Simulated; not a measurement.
# C₆H₆: reading failed and doubtful runs

3 inputs were typed for C₆H₆. Each is run as it stands; the log then has to tell whether the result can be used.

Program: an electronic-structure code, Gaussian basis. Level of theory: the settings change from run to run. These are calculated values, not measurements.

**1. The molecule**

The structure was relaxed beforehand with PBE0-D4 in a triple-zeta def2 set.

SMILES `CC#CC#CC`, 12 atoms, charge 0, spin multiplicity 1.

Atoms are counted from 1 here; the program's logs count them from 0.

Bond lengths: C1–C2 1.446 Å, C1–H7 1.093 Å, C1–H8 1.093 Å, C1–H9 1.093 Å, C2–C3 1.208 Å, C3–C4 1.363 Å, C4–C5 1.208 Å, C5–C6 1.446 Å, C6–H10 1.093 Å, C6–H11 1.093 Å, C6–H12 1.093 Å. Angles: C2–C1–H7 111.0°, C2–C1–H8 111.0°, C2–C1–H9 111.0°, H7–C1–H8 107.9°, H7–C1–H9 107.9°, H8–C1–H9 107.9°, C1–C2–C3 180.0°, C2–C3–C4 180.0°, C3–C4–C5 180.0°, C4–C5–C6 180.0°, C5–C6–H10 111.0°, C5–C6–H11 111.0°, C5–C6–H12 111.0°, H10–C6–H11 107.9°, H10–C6–H12 107.9°, H11–C6–H12 107.9°.

As a file:

```
C    -0.7710   -1.7926    2.7052
C    -0.4367   -1.0147    1.5332
C    -0.1574   -0.3650    0.5538
C     0.1577    0.3673   -0.5521
C     0.4369    1.0161   -1.5322
C     0.7710    1.7921   -2.7055
H     0.0722   -2.4159    3.0149
H    -1.6216   -2.4509    2.5084
H    -1.0353   -1.1430    3.5440
H     1.8514    1.9414   -2.7815
H     0.2968    2.7767   -2.6717
H     0.4360    1.2884   -3.6163
```

**2. Attempt 1**

in.yaml reads:

```yaml
crystal:
  periodic: [false, false, false]
  atoms:
    - {symbol: C, position_ang: [-0.771029, -1.792637, 2.705159]}
    - {symbol: C, position_ang: [-0.436697, -1.014708, 1.533158]}
    - {symbol: C, position_ang: [-0.157368, -0.364987, 0.553759]}
    - {symbol: C, position_ang: [0.157673, 0.367341, -0.552110]}
    - {symbol: C, position_ang: [0.436883, 1.016061, -1.532206]}
    - {symbol: C, position_ang: [0.770960, 1.792118, -2.705521]}
    - {symbol: H, position_ang: [0.072203, -2.415877, 3.014876]}
    - {symbol: H, position_ang: [-1.621559, -2.450882, 2.508421]}
    - {symbol: H, position_ang: [-1.035262, -1.143030, 3.543955]}
    - {symbol: H, position_ang: [1.851387, 1.941443, -2.781480]}
    - {symbol: H, position_ang: [0.296767, 2.776693, -2.671714]}
    - {symbol: H, position_ang: [0.436041, 1.288436, -3.616305]}
basis:
  gaussian: {orbitals: x2c-TZVPPall, fitting: {mean_field: def2-universal-jkfit}}
hamiltonian: {xc: {name: PBE0}, dispersion: d4}
output: {forces: true}
```

On the command line:

```sh
> dft run in.yaml --threads 4 --pin off --events-out ev --progress --plain --max-ram 10444MiB
```

The log of the run, shortened:

```text
Functional definition: PBE0
  name "PBE0"
  cite "Adamo & Barone, J. Chem. Phys. 110, 6158 (1999) doi:10.1063/1.478522"
  cite "Perdew, Burke & Ernzerhof, Phys. Rev. Lett. 77, 3865 (1996) doi:10.1103/PhysRevLett.77.3865"
  parent pbe
[...]
558 factors; integrals over basis functions are off by at most 9.6e-1 eV
[...]
mean field -6313.57793651 eV, -232.0197096700 hartree, gradient 1.8e-5 eV, S^2 0.000000; 0 other end points of the search recorded, 0 dependent functions left out
[...]
reference -6313.57797255 eV, -232.0197109945 hartree; 21, 21 occupied and 249, 249 virtual orbitals, 558 factors
Total energy: -6313.74495869 eV, -232.0258476218 hartree
Relativity: scalar
Atom 0 at    -0.771029    -1.792637     2.705159 Å, force    -0.004352    -0.009949     0.015684 eV/Å
Atom 1 at    -0.436697    -1.014708     1.533158 Å, force     0.004775     0.011112    -0.016239 eV/Å
Atom 2 at    -0.157368    -0.364987     0.553759 Å, force    -0.003047    -0.007520     0.008170 eV/Å
Atom 3 at     0.157673     0.367341    -0.552110 Å, force     0.002973     0.006823    -0.008634 eV/Å
Atom 4 at     0.436883     1.016061    -1.532206 Å, force    -0.004858    -0.011152     0.016135 eV/Å
Atom 5 at     0.770960     1.792118    -2.705521 Å, force     0.004440     0.010466    -0.015287 eV/Å
Atom 6 at     0.072203    -2.415877     3.014876 Å, force    -0.022080     0.015760    -0.007388 eV/Å
Atom 7 at    -1.621559    -2.450882     2.508421 Å, force     0.021901     0.016667     0.005834 eV/Å
Atom 8 at    -1.035262    -1.143030     3.543955 Å, force     0.006707    -0.017170    -0.021179 eV/Å
Atom 9 at     1.851387     1.941443    -2.781480 Å, force    -0.027842    -0.003438     0.001375 eV/Å
Atom 10 at     0.296767     2.776693    -2.671714 Å, force     0.012473    -0.025149    -0.001464 eV/Å
Atom 11 at     0.436041     1.288436    -3.616305 Å, force     0.008911     0.013550     0.022992 eV/Å
Dipole moment:    -0.000069    -0.000520    -0.000363 e Å
```

Wall time 3.7 s (4 threads of Intel Xeon Platinum 8259CL at 2.50GHz, shared host); peak memory 0.53 GiB.

The program accepted this input and the run converged.

**3. Attempt 2**

in.yaml reads:

```yaml
crystal:
  periodic: [false, false, false]
  atoms:
    - {symbol: C, position_ang: [-0.771029, -1.792637, 2.705159]}
    - {symbol: C, position_ang: [-0.436697, -1.014708, 1.533158]}
    - {symbol: C, position_ang: [-0.157368, -0.364987, 0.553759]}
    - {symbol: C, position_ang: [0.157673, 0.367341, -0.552110]}
    - {symbol: C, position_ang: [0.436883, 1.016061, -1.532206]}
    - {symbol: C, position_ang: [0.770960, 1.792118, -2.705521]}
    - {symbol: H, position_ang: [0.072203, -2.415877, 3.014876]}
    - {symbol: H, position_ang: [-1.621559, -2.450882, 2.508421]}
    - {symbol: H, position_ang: [-1.035262, -1.143030, 3.543955]}
    - {symbol: H, position_ang: [1.851387, 1.941443, -2.781480]}
    - {symbol: H, position_ang: [0.296767, 2.776693, -2.671714]}
    - {symbol: H, position_ang: [0.436041, 1.288436, -3.616305]}
basis:
  gaussian: {orbitals: x2c-TZVPPall}
magnetization: {spin_polarized: true, initial_magnetization: 4}
hamiltonian: {xc: {name: B3LYP}}
accuracy: high
```

The command is unchanged.

The log of the run, shortened:

```text
Functional definition: B3LYP
  name "B3LYP"
  cite "Stephens, Devlin, Chabalowski & Frisch, J. Phys. Chem. 98, 11623 (1994) doi:10.1021/j100096a001"
  cite "Becke, Phys. Rev. A 38, 3098 (1988) doi:10.1103/PhysRevA.38.3098"
  cite "Lee, Yang & Parr, Phys. Rev. B 37, 785 (1988) doi:10.1103/PhysRevB.37.785"
  cite "Vosko, Wilk & Nusair, Can. J. Phys. 58, 1200 (1980) doi:10.1139/p80-159"
[...]
4562 factors; integrals over basis functions are off by at most 1.7e-7 eV
[...]
mean field -6313.67865498 eV, -232.0234110055 hartree, gradient 8.6e-8 eV, S^2 6.014689; 2 other end points of the search recorded, 0 dependent functions left out
reference -6313.67870983 eV, -232.0234130211 hartree; 23, 19 occupied and 247, 251 virtual orbitals, 4562 factors
Total energy: -6313.67870983 eV, -232.0234130211 hartree
Relativity: scalar
```

Wall time 24 s (4 threads of Intel Xeon Platinum 8259CL at 2.50GHz, shared host); peak memory 2.1 GiB.

**Diagnosis.** It ended without an error, which proves nothing about the input. The spin is set far too high for this molecule. It asks for 4 unpaired electrons; the ground state has 0. Its energy belongs to an excited spin state, not the ground state. Cure: set initial_magnetization back to that of the ground state.

**4. Attempt 3**

in.yaml reads:

```yaml
crystal:
  periodic: [false, false, false]
  atoms:
    - {symbol: C, position_ang: [-0.462617, -1.254846, 1.623096]}
    - {symbol: C, position_ang: [-0.262018, -0.608825, 1.073210]}
    - {symbol: C, position_ang: [-0.110157, -0.255491, 0.332255]}
    - {symbol: C, position_ang: [0.110371, 0.257139, -0.386477]}
    - {symbol: C, position_ang: [0.305818, 0.711243, -1.072544]}
    - {symbol: C, position_ang: [0.462576, 1.075271, -1.623313]}
    - {symbol: H, position_ang: [0.050542, -1.449526, 1.808925]}
    - {symbol: H, position_ang: [-1.135091, -1.715617, 1.505052]}
    - {symbol: H, position_ang: [-0.724683, -0.800121, 2.126373]}
    - {symbol: H, position_ang: [1.295971, 1.359010, -1.668888]}
    - {symbol: H, position_ang: [0.178060, 1.943685, -1.603028]}
    - {symbol: H, position_ang: [0.261625, 0.901905, -2.531413]}
basis:
  gaussian: {orbitals: x2c-TZVPPall}
hamiltonian: {xc: {name: SVWN5}}
accuracy: high
```

The command is unchanged.

The log of the run:

```text
Functional definition: SVWN5
  name "SVWN5"
  cite "Dirac, Proc. Camb. Phil. Soc. 26, 376 (1930) doi:10.1017/S0305004100016108"
  cite "Slater, Phys. Rev. 81, 385 (1951) doi:10.1103/PhysRev.81.385"
  cite "Vosko, Wilk & Nusair, Can. J. Phys. 58, 1200 (1980) doi:10.1139/p80-159"
  exchange = slater_x
  correlation = vwn5_c
4025 factors; integrals over basis functions are off by at most 2.0e-8 eV
mean field evaluation 1: about -6013.1916 eV, gradient 2.4e2 eV
mean field evaluation 2: about -5218.1991 eV, gradient 5.3e2 eV
mean field evaluation 4: about -6071.5239 eV, gradient 1.3e2 eV
mean field evaluation 8: about -6112.0985 eV, gradient 1.4e0 eV
mean field evaluation 16: about -6112.1078 eV, gradient 1.4e-4 eV
mean field -6112.10781667 eV, -224.6158193272 hartree, gradient 6.5e-8 eV, S^2 0.000000; 0 other end points of the search recorded, 0 dependent functions left out
reference -6112.10782038 eV, -224.6158194636 hartree; 21, 21 occupied and 249, 249 virtual orbitals, 4025 factors
Total energy: -6112.10782038 eV, -224.6158194636 hartree
Relativity: scalar
```

Wall time 15 s (4 threads of Intel Xeon Platinum 8259CL at 2.50GHz, shared host); peak memory 1.3 GiB.

**Diagnosis.** The run converged, but a converged run isn't a right one. The geometry is squeezed well below its size. The shortest distance is 0.58 Å (C1–H7), against 1.09 Å in the relaxed molecule. Its energy is no property of the relaxed molecule. Cure: use the relaxed coordinates.

**5. Summary**

```csv
attempt,level,ended,cause,time
1,PBE0/x2c-TZVPPall,converged,,3.7 s
2,B3LYP/x2c-TZVPPall,converged,the spin is set far too high for this molecule,24 s
3,SVWN5/x2c-TZVPPall,converged,the geometry is squeezed well below its size,15 s
```

3 converged. The dangerous case is the input that converges on a wrong geometry, charge, spin, basis or grid: often only a look at the input shows it.
